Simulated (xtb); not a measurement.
xtb input (GFN2-xTB):

```bash
xtb mol.xyz --gfn 2 --sp --chrg 0 --uhf 0
```
mol.xyz:
```
2

N     -0.00000000    -0.00000000    -0.54544247
N      0.00000000     0.00000000     0.54544247
```

Output:

```
           -------------------------------------------------
          |                Calculation Setup                |
           -------------------------------------------------

           -------------------------------------------------
          |                 G F N 2 - x T B                 |
           -------------------------------------------------

        Reference                      10.1021/acs.jctc.8b01176
      * Hamiltonian:
        H0-scaling (s, p, d)           1.850000    2.230000    2.230000
        zeta-weighting                 0.500000
      * Dispersion:
        s8                             2.700000
        a1                             0.520000
        a2                             5.000000
        s9                             5.000000
      * Repulsion:
        kExp                           1.500000    1.000000
        rExp                           1.000000
      * Coulomb:
        alpha                          2.000000
        third order                    shell-resolved
        anisotropic                    true
        a3                             3.000000
        a5                             4.000000
        cn-shift                       1.200000
        cn-exp                         4.000000
        max-rad                        5.000000

          ...................................................
          :                      SETUP                      :
          :.................................................:
          :  # basis functions                   8          :
          :  # atomic orbitals                   8          :
          :  # shells                            4          :
          :  # electrons                        10          :
          :  max. iterations                   250          :
          :  Hamiltonian                  GFN2-xTB          :
          :  restarted?                      false          :
          :  GBSA solvation                  false          :
          :  PC potential                    false          :
          :  electronic temp.          300.0000000     K    :
          :  accuracy                    1.0000000          :
          :  -> integral cutoff          0.2500000E+02      :
          :  -> integral neglect         0.1000000E-07      :
          :  -> SCF convergence          0.1000000E-05 Eh   :
          :  -> wf. convergence          0.1000000E-03 e    :
          :  Broyden damping             0.4000000          :
          :  net charge                          0          :
          :  unpaired electrons                  0          :
          ...................................................

 iter      E             dE          RMSdq      gap      omega  full diag
   1     -5.8513316 -0.585133E+01  0.940E+00    5.32       0.0  T
   2     -5.8541627 -0.283108E-02  0.523E+00    4.82       1.0  T
   3     -5.8553863 -0.122367E-02  0.519E-01    4.19       1.0  T
   4     -5.8553869 -0.578062E-06  0.410E-02    4.20       1.7  T
   5     -5.8553870 -0.848154E-07  0.197E-04    4.19     358.7  T
   6     -5.8553870 -0.196732E-11  0.377E-06    4.19   18732.1  T

   *** convergence criteria satisfied after 6 iterations ***

         #    Occupation            Energy/Eh            Energy/eV
      -------------------------------------------------------------
         1        2.0000           -0.7190322             -19.5659
         2        2.0000           -0.5750103             -15.6468
         3        2.0000           -0.5750103             -15.6468
         4        2.0000           -0.5698000             -15.5050
         5        2.0000           -0.4497711             -12.2389 (HOMO)
         6                         -0.2957446              -8.0476 (LUMO)
         7                         -0.2957446              -8.0476
         8                          0.8080723              21.9888
      -------------------------------------------------------------
                  HL-Gap            0.1540264 Eh            4.1913 eV
             Fermi-level           -0.3727578 Eh          -10.1433 eV

 SCC (total)                   0 d,  0 h,  0 min,  0.001 sec
 SCC setup                      ...        0 min,  0.000 sec (  5.775%)
 Dispersion                     ...        0 min,  0.000 sec (  1.675%)
 classical contributions        ...        0 min,  0.000 sec (  0.935%)
 integral evaluation            ...        0 min,  0.000 sec (  9.950%)
 iterations                     ...        0 min,  0.001 sec ( 60.184%)
 molecular gradient             ...        0 min,  0.000 sec ( 12.859%)
 printout                       ...        0 min,  0.000 sec (  7.773%)

         :::::::::::::::::::::::::::::::::::::::::::::::::::::
         ::                     SUMMARY                     ::
         :::::::::::::::::::::::::::::::::::::::::::::::::::::
         :: total energy              -5.763781305245 Eh    ::
         :: gradient norm              0.031737086801 Eh/a0 ::
         :: HOMO-LUMO gap              4.191272206938 eV    ::
         ::.................................................::
         :: SCC energy                -5.855386992765 Eh    ::
         :: -> isotropic ES            0.000093423630 Eh    ::
         :: -> anisotropic ES          0.000372292981 Eh    ::
         :: -> anisotropic XC          0.026923455727 Eh    ::
         :: -> dispersion             -0.000255721935 Eh    ::
         :: repulsion energy           0.091605687520 Eh    ::
         :: add. restraining           0.000000000000 Eh    ::
         :: total charge              -0.000000000000 e     ::
         :::::::::::::::::::::::::::::::::::::::::::::::::::::

           -------------------------------------------------
          |                Property Printout                |
           -------------------------------------------------

    * Orbital Energies and Occupations

         #    Occupation            Energy/Eh            Energy/eV
      -------------------------------------------------------------
         1        2.0000           -0.7190322             -19.5659
         2        2.0000           -0.5750103             -15.6468
         3        2.0000           -0.5750103             -15.6468
         4        2.0000           -0.5698000             -15.5050
         5        2.0000           -0.4497711             -12.2389 (HOMO)
         6                         -0.2957446              -8.0476 (LUMO)
         7                         -0.2957446              -8.0476
         8                          0.8080723              21.9888
      -------------------------------------------------------------
                  HL-Gap            0.1540264 Eh            4.1913 eV
             Fermi-level           -0.3727578 Eh          -10.1433 eV

     #   Z          covCN         q      C6AA      α(0)
     1   7 N        0.981     0.000    20.943     6.584
     2   7 N        0.981    -0.000    20.943     6.584

 Mol. C6AA /au·bohr⁶  :         83.773328
 Mol. C8AA /au·bohr⁸  :       1848.106940
 Mol. α(0) /au        :         13.167610

Wiberg/Mayer (AO) data.
largest (>0.10) Wiberg bond orders for each atom

 ---------------------------------------------------------------------------
     #   Z sym  total        # sym  WBO       # sym  WBO       # sym  WBO
 ---------------------------------------------------------------------------
     1   7 N    3.000 --     2 N    3.000
     2   7 N    3.000 --     1 N    3.000
 ---------------------------------------------------------------------------

Topologies differ in total number of bonds
Writing topology from bond orders to xtbtopo.mol

molecular dipole:
                 x           y           z       tot (Debye)
 q only:        0.000       0.000      -0.000
   full:       -0.000       0.000      -0.000       0.000
molecular quadrupole (traceless):
Note: The following floating-point exceptions are signalling: IEEE_DENORMAL
normal termination of xtb
                xx          xy          yy          xz          yz          zz
 q only:        0.000       0.000       0.000       0.000       0.000      -0.000
  q+dip:        0.192       0.000       0.192      -0.000       0.000      -0.384
   full:        0.850       0.000       0.850      -0.000      -0.000      -1.700

           -------------------------------------------------
          | TOTAL ENERGY               -5.763781305245 Eh   |
          | GRADIENT NORM               0.031737086801 Eh/α |
          | HOMO-LUMO GAP               4.191272206938 eV   |
           -------------------------------------------------

------------------------------------------------------------------------
------------------------------------------------------------------------
 total:
 SCF:
```
